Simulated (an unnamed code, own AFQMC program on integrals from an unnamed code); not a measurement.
# HO+ (singlet): quantum Monte Carlo beside coupled cluster at distance O1–H2 = 1.146 Å, cc-pVDZ

Aim: compute HO+ (singlet) with auxiliary-field quantum Monte Carlo on the same integrals as coupled cluster, and set the energies side by side.

The runs use the unnamed code, Gaussian basis, and an in-house AFQMC program on its integrals; all values are calculated; cc-pVDZ, frozen cores.

To be run: Full CI; PBE (unrestricted); r2SCAN (unrestricted); PBE0 (unrestricted); B3LYP (unrestricted); wB97M-V (unrestricted); B2PLYP (unrestricted); CCSD(T) on RHF; Full CI in the symmetry of the determinant; Full CI; CCSDT(Q) on RHF; CCSDTQ on RHF; Phaseless AFQMC, CISD trial on RHF; Phaseless AFQMC, single-determinant trial on RHF; UHF; CCSD(T) on UHF; Full CI; Full CI (triplet); CCSDT(Q) on UHF; CCSDTQ on UHF; Phaseless AFQMC, single-determinant trial on UHF; Free-projection AFQMC, CISD trial on UHF.

7 further runs of the same task are left out: 7 that didn't finish.

## (1) What is computed

The geometry derives from a PBE0/def2-TZVP stationary point (not a proven minimum). One bond is set to the value named and the two fragments are kept rigid.

2 atoms, charge 1, spin multiplicity 1.

Atoms are counted from 1 here; the program's logs count them from 0.

Bond lengths: O1–H2 1.146 Å.

## (2) Full CI

in.yaml reads:

```yaml
crystal:
  periodic: [false, false, false]
  atoms:
    - {symbol: O, position_ang: [0.000000, 0.000000, 0.000000]}
    - {symbol: H, position_ang: [0.000000, 0.000000, 1.146000]}
basis:
  gaussian: {orbitals: cc-pVDZ}
total_charge: 1
correlation: {method: fci, electrons: outside_noble_gas}
```

Launch:

```console
$ dft run in.yaml --threads 1 --pin off --events-out ev --progress --plain --max-ram 16896MiB --backend cuda --devices 0, --max-vram 18GiB
```

Log, cut to the lines that bear on the results:

```text
Functional definition: HF
  name "HF"
  cite "Fock, Z. Phys. 61, 126 (1930) doi:10.1007/BF01340294"
  parent pbe
[...]
275 factors; integrals over basis functions are off by at most 1.9e-7 eV
[...]
mean field -2036.39711494 eV, -74.8362136546 hartree, gradient 2.0e-6 eV, S^2 0.000000; 2 other end points of the search recorded, 0 dependent functions left out; unrestricted orbitals would lower it
[...]
unrestricted determinant -2038.97076631 eV, -74.9307935977 hartree, S^2 1.0053
1 core orbitals not correlated: weight in the atoms' cores, before any rotation towards them, 1.000 or more for the frozen orbitals, at most 0.000 for the correlated occupied ones
reference -2036.39711494 eV, -74.8362136546 hartree; 3, 3 occupied and 15, 15 virtual orbitals, 275 factors
state -2041.32565546 eV, -75.0173341779 hartree
Total energy: -2041.32565546 eV, -75.0173341779 hartree
```

Run time: 13 s. Hardware: 1 × NVIDIA H100 80GB HBM3 with 1 thread of AMD EPYC 7R13 (Zen 3), shared host.

From the report: 166,400 determinants, symmetry A2.

## (3) PBE (unrestricted)

in.yaml: that of step 2 with these lines changed.

```diff
@@ -8,2 +8,4 @@
 total_charge: 1
-correlation: {method: fci, electrons: outside_noble_gas}
+magnetization: {spin_polarized: true, initial_magnetization: 0}
+hamiltonian: {xc: {name: PBE}}
+output: {orbitals: {seedname: orbitals}}
```

Launch:

```console
$ dft run in.yaml --threads 1 --pin off --events-out ev --progress --plain --max-ram 5632MiB --backend cpu
```

Log, cut to the lines that bear on the results:

```text
Functional definition: PBE
  name "PBE"
  cite "Perdew, Burke & Ernzerhof, Phys. Rev. Lett. 77, 3865 (1996) doi:10.1103/PhysRevLett.77.3865"
  parent pbe
[...]
193 factors; their error is unknown
[...]
mean field -2044.77313981 eV, -75.1440268910 hartree, gradient 3.3e-5 eV, S^2 1.001837; 7 other end points of the search recorded, 0 dependent functions left out
reference -2044.77315146 eV, -75.1440273192 hartree; 4, 4 occupied and 15, 15 virtual orbitals, 193 factors
Total energy: -2044.77315146 eV, -75.1440273192 hartree
```

Run time: 0.63 s. Hardware: 1 thread of AMD EPYC 7R13 (Zen 3), shared host.

From the report: ⟨S²⟩ of the determinant 1.002 (pure singlet: 0.00). The determinant is far from a pure spin state, so its energy mixes those of several spin states (harmless only where they are near-degenerate, as at dissociation).

## (4) r2SCAN (unrestricted)

in.yaml: that of step 3 with these lines changed.

```diff
@@ -9,3 +9,2 @@
 magnetization: {spin_polarized: true, initial_magnetization: 0}
-hamiltonian: {xc: {name: PBE}}
-output: {orbitals: {seedname: orbitals}}
+hamiltonian: {xc: {name: r2SCAN}}
```

Same command.

Log, cut to the lines that bear on the results:

```text
Functional definition: r2SCAN
  name "r2SCAN"
  cite "Furness, Kaplan, Ning, Perdew & Sun, J. Phys. Chem. Lett. 11, 8208 (2020) doi:10.1021/acs.jpclett.0c02405"
  cite "Furness, Kaplan, Ning, Perdew & Sun, J. Phys. Chem. Lett. 11, 9248 (2020) doi:10.1021/acs.jpclett.0c03077"
  parent r2scan
[...]
193 factors; their error is unknown
[...]
mean field -2046.13761682 eV, -75.1941704961 hartree, gradient 8.1e-6 eV, S^2 1.003483; 6 other end points of the search recorded, 0 dependent functions left out
reference -2046.13761976 eV, -75.1941706041 hartree; 4, 4 occupied and 15, 15 virtual orbitals, 193 factors
Total energy: -2046.13761976 eV, -75.1941706041 hartree
```

Run time: 1.2 s. Hardware: 1 thread of AMD EPYC 7R13 (Zen 3), shared host.

From the report: ⟨S²⟩ of the determinant 1.003 (pure singlet: 0.00). The determinant is far from a pure spin state, so its energy mixes those of several spin states (harmless only where they are near-degenerate, as at dissociation).

## (5) PBE0 (unrestricted)

in.yaml: that of step 4 with these lines changed.

```diff
@@ -9,2 +9,3 @@
 magnetization: {spin_polarized: true, initial_magnetization: 0}
-hamiltonian: {xc: {name: r2SCAN}}
+hamiltonian: {xc: {name: PBE0}}
+output: {orbitals: {seedname: orbitals}}
```

The command is unchanged.

Log, cut to the lines that bear on the results:

```text
Functional definition: PBE0
  name "PBE0"
  cite "Adamo & Barone, J. Chem. Phys. 110, 6158 (1999) doi:10.1063/1.478522"
  cite "Perdew, Burke & Ernzerhof, Phys. Rev. Lett. 77, 3865 (1996) doi:10.1103/PhysRevLett.77.3865"
  parent pbe
[...]
175 factors; integrals over basis functions are off by at most 1.0e-3 eV
[...]
mean field -2044.93816423 eV, -75.1500914265 hartree, gradient 8.3e-5 eV, S^2 1.002461; 4 other end points of the search recorded, 0 dependent functions left out
reference -2044.93817306 eV, -75.1500917511 hartree; 4, 4 occupied and 15, 15 virtual orbitals, 175 factors
Total energy: -2044.93817306 eV, -75.1500917511 hartree
```

Wall time 0.33 s (1 thread of AMD EPYC 7R13 (Zen 3), shared host).

From the report: ⟨S²⟩ of the determinant 1.002 (pure singlet: 0.00). The determinant is far from a pure spin state, so its energy mixes those of several spin states (harmless only where they are near-degenerate, as at dissociation).

## (6) B3LYP (unrestricted)

in.yaml: that of step 5 with these lines changed.

```diff
@@ -9,3 +9,2 @@
 magnetization: {spin_polarized: true, initial_magnetization: 0}
-hamiltonian: {xc: {name: PBE0}}
-output: {orbitals: {seedname: orbitals}}
+hamiltonian: {xc: {name: B3LYP}}
```

Same command.

Log, cut to the lines that bear on the results:

```text
Functional definition: B3LYP
  name "B3LYP"
  cite "Stephens, Devlin, Chabalowski & Frisch, J. Phys. Chem. 98, 11623 (1994) doi:10.1021/j100096a001"
  cite "Becke, Phys. Rev. A 38, 3098 (1988) doi:10.1103/PhysRevA.38.3098"
  cite "Lee, Yang & Parr, Phys. Rev. B 37, 785 (1988) doi:10.1103/PhysRevB.37.785"
  cite "Vosko, Wilk & Nusair, Can. J. Phys. 58, 1200 (1980) doi:10.1139/p80-159"
[...]
175 factors; integrals over basis functions are off by at most 1.0e-3 eV
[...]
mean field -2047.00531633 eV, -75.2260578651 hartree, gradient 8.0e-5 eV, S^2 1.002006; 4 other end points of the search recorded, 0 dependent functions left out
reference -2047.00541119 eV, -75.2260613512 hartree; 4, 4 occupied and 15, 15 virtual orbitals, 175 factors
Total energy: -2047.00541119 eV, -75.2260613512 hartree
```

It took 0.33 s on 1 thread of AMD EPYC 7R13 (Zen 3), shared host.

From the report: ⟨S²⟩ of the determinant 1.002 (pure singlet: 0.00). The determinant is far from a pure spin state, so its energy mixes those of several spin states (harmless only where they are near-degenerate, as at dissociation).

## (7) wB97M-V (unrestricted)

in.yaml: that of step 6 with these lines changed.

```diff
@@ -9,2 +9,3 @@
 magnetization: {spin_polarized: true, initial_magnetization: 0}
-hamiltonian: {xc: {name: B3LYP}}
+hamiltonian: {xc: {name: wB97M-V}}
+output: {orbitals: {seedname: orbitals}}
```

Launched as before.

Log, cut to the lines that bear on the results:

```text
Functional definition: wB97M-V
  name "wB97M-V"
  cite "Mardirossian & Head-Gordon, J. Chem. Phys. 144, 214110 (2016) doi:10.1063/1.4952647"
  cite "Becke, J. Chem. Phys. 107, 8554 (1997) doi:10.1063/1.475007"
  cite "Vydrov & Van Voorhis, J. Chem. Phys. 133, 244103 (2010) doi:10.1063/1.3521275"
  # Of w^i u^j: cxij and so on, Table III.
[...]
  gx(w, u) = 1 - cx + cx01*u + cx10*w
[...]
175 factors; integrals over basis functions are off by at most 1.0e-3 eV
45 factors; integrals over basis functions are off by at most 1.1e-4 eV
[...]
mean field -2046.22617709 eV, -75.1974250260 hartree, gradient 1.5e-5 eV, S^2 1.001509; 4 other end points of the search recorded, 0 dependent functions left out
reference -2046.22618930 eV, -75.1974254747 hartree; 4, 4 occupied and 15, 15 virtual orbitals, 175 factors
Total energy: -2046.22618930 eV, -75.1974254747 hartree
```

It took 1.1 s on 1 thread of AMD EPYC 7R13 (Zen 3), shared host.

From the report: ⟨S²⟩ of the determinant 1.002 (pure singlet: 0.00). The determinant is far from a pure spin state, so its energy mixes those of several spin states (harmless only where they are near-degenerate, as at dissociation).

## (8) B2PLYP (unrestricted)

in.yaml: that of step 7 with these lines changed.

```diff
@@ -9,3 +9,3 @@
 magnetization: {spin_polarized: true, initial_magnetization: 0}
-hamiltonian: {xc: {name: wB97M-V}}
-output: {orbitals: {seedname: orbitals}}
+hamiltonian: {xc: {name: B2PLYP}}
+correlation: {electrons: outside_noble_gas}
```

The command is unchanged.

Log, cut to the lines that bear on the results:

```text
Functional definition: B2PLYP
  name "B2PLYP"
  cite "Grimme, J. Chem. Phys. 124, 034108 (2006) doi:10.1063/1.2148954"
  cite "Becke, Phys. Rev. A 38, 3098 (1988) doi:10.1103/PhysRevA.38.3098"
  cite "Lee, Yang & Parr, Phys. Rev. B 37, 785 (1988) doi:10.1103/PhysRevB.37.785"
[...]
175 factors; integrals over basis functions are off by at most 1.0e-3 eV
[...]
mean field -2044.45411735 eV, -75.1323030319 hartree, gradient 2.5e-6 eV, S^2 1.003186; 4 other end points of the search recorded, 0 dependent functions left out
1 core orbitals not correlated: weight in the atoms' cores, before any rotation towards them, 1.000 or more for the frozen orbitals, at most 0.000 for the correlated occupied ones
reference -2044.45417842 eV, -75.1323052763 hartree; 3, 3 occupied and 15, 15 virtual orbitals, 175 factors
second order -3.59004029 eV of doubles, -0.00000000 eV of singles
Total energy: -2045.42348930 eV, -75.1679267940 hartree
```

Wall time 0.42 s (1 thread of AMD EPYC 7R13 (Zen 3), shared host).

From the report: ⟨S²⟩ of the determinant 1.003 (pure singlet: 0.00). The determinant is far from a pure spin state, so its energy mixes those of several spin states (harmless only where they are near-degenerate, as at dissociation).

## (9) CCSD(T) on RHF

in.yaml reads:

```yaml
crystal:
  periodic: [false, false, false]
  atoms:
    - {symbol: O, position_ang: [0.000000, 0.000000, 0.000000]}
    - {symbol: H, position_ang: [0.000000, 0.000000, 1.146000]}
basis:
  gaussian: {orbitals: cc-pVDZ}
total_charge: 1
magnetization: {spin_polarized: false}
correlation: {method: ccsd_t, electrons: outside_noble_gas, hamiltonian_folder: ham}
```

Launch:

```console
$ dft run in.yaml --threads 1 --pin off --events-out ev --progress --plain --max-ram 16896MiB --backend cuda --devices 0, --max-vram 18GiB
```

Log, cut to the lines that bear on the results:

```text
Functional definition: HF
  name "HF"
  cite "Fock, Z. Phys. 61, 126 (1930) doi:10.1007/BF01340294"
  parent pbe
[...]
175 factors; integrals over basis functions are off by at most 1.0e-3 eV
[...]
mean field -2036.39711799 eV, -74.8362137664 hartree, gradient 2.0e-6 eV, S^2 0.000000; 2 other end points of the search recorded, 0 dependent functions left out; unrestricted orbitals would lower it
[...]
reference -2036.39711799 eV, -74.8362137664 hartree; 3, 3 occupied and 15, 15 virtual orbitals, 175 factors
second order -3.48205115 eV of doubles, -0.00000000 eV of singles
cycle   1  -3.95608829 eV  change   -4.7e-1 eV  update   5.0e-2
[...]
cycle  13  -4.45592750 eV  change    2.5e-6 eV  update   8.2e-7
perturbative correction -0.24885074 eV, -0.0091450960 hartree
Total energy: -2041.10189622 eV, -75.0091111776 hartree
```

It took 4.1 s on 1 × NVIDIA H100 80GB HBM3 with 1 thread of AMD EPYC 7R13 (Zen 3), shared host.

From the report: correlation -4.7048 eV; T1 0.009; largest double amplitude 0.42.

This run also writes the integrals to the folder ham.

## (10) Full CI in the symmetry of the determinant

in.yaml reads:

```yaml
crystal:
  periodic: [false, false, false]
  atoms:
    - {symbol: O, position_ang: [0.000000, 0.000000, 0.000000]}
    - {symbol: H, position_ang: [0.000000, 0.000000, 1.146000]}
basis:
  gaussian: {orbitals: cc-pVDZ, occupation: {up: {"A1": 3, "B1": 1}, down: {"A1": 3, "B1": 1}}}
total_charge: 1
correlation: {method: fci, electrons: outside_noble_gas}
```

Same command.

Log, cut to the lines that bear on the results:

```text
Functional definition: HF
  name "HF"
  cite "Fock, Z. Phys. 61, 126 (1930) doi:10.1007/BF01340294"
  parent pbe
[...]
275 factors; integrals over basis functions are off by at most 1.9e-7 eV
[...]
mean field -2036.39711494 eV, -74.8362136546 hartree, gradient 1.1e-6 eV, S^2 0.000000; 0 other end points of the search recorded, 0 dependent functions left out; unrestricted orbitals would lower it
[...]
unrestricted determinant -2038.97076631 eV, -74.9307935977 hartree, S^2 1.0053
1 core orbitals not correlated: weight in the atoms' cores, before any rotation towards them, 1.000 or more for the frozen orbitals, at most 0.000 for the correlated occupied ones
reference -2036.39711494 eV, -74.8362136546 hartree; 3, 3 occupied and 15, 15 virtual orbitals, 275 factors
state -2041.32565501 eV, -75.0173341612 hartree
Total energy: -2041.32565501 eV, -75.0173341612 hartree
```

Run time: 6 s. Hardware: 1 × NVIDIA H100 80GB HBM3 with 1 thread of AMD EPYC 7R13 (Zen 3), shared host.

From the report: 166,656 determinants, symmetry A1.

## (11) Full CI

in.yaml reads:

```yaml
hamiltonian:
  integrals:
    folder: ../ham
correlation: {method: fci}
```

Launched as before.

Log:

```text
Functional definition: HF
  name "HF"
  cite "Fock, Z. Phys. 61, 126 (1930) doi:10.1007/BF01340294"
  parent pbe
  exchange = exact_x
  correlation = 0
reference -2036.39711799 eV, -74.8362137664 hartree; 3, 3 occupied and 15, 15 virtual orbitals, 175 factors
state -2041.32565528 eV, -75.0173341715 hartree
Total energy: -2041.32565528 eV, -75.0173341715 hartree
```

Run time: 10 s. Hardware: 1 × NVIDIA H100 80GB HBM3 with 1 thread of AMD EPYC 7R13 (Zen 3), shared host.

From the report: 166,400 determinants.

## (12) CCSDT(Q) on RHF

in.yaml reads:

```yaml
crystal:
  periodic: [false, false, false]
  atoms:
    - {symbol: O, position_ang: [0.000000, 0.000000, 0.000000]}
    - {symbol: H, position_ang: [0.000000, 0.000000, 1.146000]}
basis:
  gaussian: {orbitals: cc-pVDZ}
total_charge: 1
magnetization: {spin_polarized: false}
correlation: {method: ccsdt_q, electrons: outside_noble_gas}
```

Same command.

Log, cut to the lines that bear on the results:

```text
Functional definition: HF
  name "HF"
  cite "Fock, Z. Phys. 61, 126 (1930) doi:10.1007/BF01340294"
  parent pbe
[...]
275 factors; integrals over basis functions are off by at most 1.9e-7 eV
[...]
mean field -2036.39711494 eV, -74.8362136546 hartree, gradient 2.0e-6 eV, S^2 0.000000; 2 other end points of the search recorded, 0 dependent functions left out; unrestricted orbitals would lower it
[...]
unrestricted determinant -2038.97076631 eV, -74.9307935977 hartree, S^2 1.0053
[...]
reference -2036.39711494 eV, -74.8362136546 hartree; 3, 3 occupied and 15, 15 virtual orbitals, 275 factors
second order -3.48206626 eV of doubles, -0.00000000 eV of singles
cycle   1  -3.95609478 eV  change   -4.7e-1 eV  update   5.2e-2
[...]
cycle   7  -4.91863238 eV  change    1.3e-7 eV  update   2.1e-8
perturbative correction -0.01258125 eV, -0.0004623524 hartree
WARN: these amplitudes may be one of several solutions (largest doubles amplitude 0.97, level shift 0.00 eV)
Total energy: -2041.32832857 eV, -75.0174324130 hartree
```

Run time: 6.5 s. Hardware: 1 × NVIDIA H100 80GB HBM3 with 1 thread of AMD EPYC 7R13 (Zen 3), shared host.

From the report: correlation -4.9312 eV; T1 0.010; largest double amplitude 0.97. The report flags that the cluster equations may have other roots.

## (13) CCSDTQ on RHF

in.yaml: that of step 12 with these lines changed.

```diff
@@ -9,2 +9,2 @@
 magnetization: {spin_polarized: false}
-correlation: {method: ccsdt_q, electrons: outside_noble_gas}
+correlation: {method: ccsdtq, electrons: outside_noble_gas}
```

The command is unchanged.

Log, cut to the lines that bear on the results:

```text
Functional definition: HF
  name "HF"
  cite "Fock, Z. Phys. 61, 126 (1930) doi:10.1007/BF01340294"
  parent pbe
[...]
275 factors; integrals over basis functions are off by at most 1.9e-7 eV
[...]
mean field -2036.39711494 eV, -74.8362136546 hartree, gradient 2.0e-6 eV, S^2 0.000000; 2 other end points of the search recorded, 0 dependent functions left out; unrestricted orbitals would lower it
[...]
unrestricted determinant -2038.97076631 eV, -74.9307935977 hartree, S^2 1.0053
[...]
reference -2036.39711494 eV, -74.8362136546 hartree; 3, 3 occupied and 15, 15 virtual orbitals, 275 factors
second order -3.48206626 eV of doubles, -0.00000000 eV of singles
cycle   1  -3.95609498 eV  change   -4.7e-1 eV  update   5.2e-2
[...]
cycle  24  -4.92810152 eV  change    1.1e-8 eV  update   1.1e-7
WARN: these amplitudes may be one of several solutions (largest doubles amplitude 0.98, level shift 0.00 eV)
Total energy: -2041.32521646 eV, -75.0173180449 hartree
```

Wall time 8 s (1 × NVIDIA H100 80GB HBM3 with 1 thread of AMD EPYC 7R13 (Zen 3), shared host).

From the report: correlation -4.9281 eV; T1 0.010; largest double amplitude 0.98. The report flags that the cluster equations may have other roots.

## (14) Phaseless AFQMC, CISD trial on RHF

It reads the integrals that the CCSD(T) run on this determinant wrote.

Launch:

```console
$ afqmc ham --method phaseless --trial cisd --walkers 4000 --populations 20 --least-time 60 --time-step 0.005 --steps-per-block 50 --equilibration-blocks 28 --max-blocks 4000 --target-error 0.00015 --factor-cut 1e-05 --seed 544 --release-times 0.24,0.51,0.99,1.62,2.4 --release-step 0.03 --release-every 3 --taylor-order 6
```

Log:

```text
orbitals 18  electrons 3 3  factors 112 of 175
reference energy -74.83621377 Eh
CCSD correlation -0.16375244 Eh in 14 cycles, weight of the determinant in the CISD state 0.8106
energy of the start -74.999959 Eh
 block  time / (1/Eh)  mean weight  energy / Eh
     1     0.250  0.9998  -74.999533
     2     0.500  0.9998  -75.000490
     3     0.750  0.9998  -75.001352
     4     1.000  0.9999  -75.001975
     5     1.250  0.9998  -75.002273
     6     1.500  1.0000  -75.002794
     7     1.750  1.0000  -75.003048
     8     2.000  1.0001  -75.003225
     9     2.250  1.0000  -75.003255
    10     2.500  0.9996  -75.003158
    19     4.750  1.0001  -75.005552
    28     7.000  0.9995  -75.008814
    37     9.250  1.0002  -75.011169
    46    11.500  0.9998  -75.009730
    55    13.750  1.0001  -75.012281
    64    16.000  1.0000  -75.011724
    73    18.250  0.9998  -75.010600
    82    20.500  1.0002  -75.012909
    91    22.750  1.0000  -75.011263
   100    25.000  1.0002  -75.011942
   109    27.250  1.0000  -75.012961
   118    29.500  1.0005  -75.012411
   127    31.750  0.9998  -75.013227
   136    34.000  1.0000  -75.011496
   145    36.250  0.9998  -75.011391
   154    38.500  1.0004  -75.011740
   163    40.750  1.0003  -75.012042
   172    43.000  1.0004  -75.011893
   181    45.250  1.0001  -75.011072
   190    47.500  1.0003  -75.011534
   199    49.750  0.9997  -75.012769
   208    52.000  1.0005  -75.012527
   217    54.250  1.0002  -75.012860
   226    56.500  0.9999  -75.012154
   235    58.750  0.9997  -75.011936
   244    61.000  1.0000  -75.012127
   253    63.250  0.9999  -75.013383
   262    65.500  0.9999  -75.010636
   271    67.750  1.0000  -75.012392
   280    70.000  0.9999  -75.013323
   289    72.250  1.0000  -75.012093
   298    74.500  1.0003  -75.013957
   307    76.750  1.0000  -75.012252
   316    79.000  1.0003  -75.010902
   325    81.250  1.0001  -75.013332
   334    83.500  1.0001  -75.014047
   343    85.750  0.9999  -75.012267
   352    88.000  0.9995  -75.012532
   361    90.250  1.0002  -75.011506
error from the spread of 20 populations
released: time / (1/Eh)  energy / Eh  error  mean overlap
  0.24  -75.012551  0.000156  0.9997
  0.51  -75.012635  0.000141  0.9991
  0.99  -75.012774  0.000153  0.9976
  1.62  -75.012894  0.000178  0.9974
  2.40  -75.013285  0.000263  0.9951
energy -75.012221 +/- 0.000146 Eh
```

Hardware: 1 × NVIDIA H100 80GB HBM3 with 2 threads of AMD EPYC 7R13 (Zen 3), shared host.

Energy -2041.1865 ± 0.0040 eV. Caveats: constraint bias not in the error.

(Part 1 of 2 ends here.)
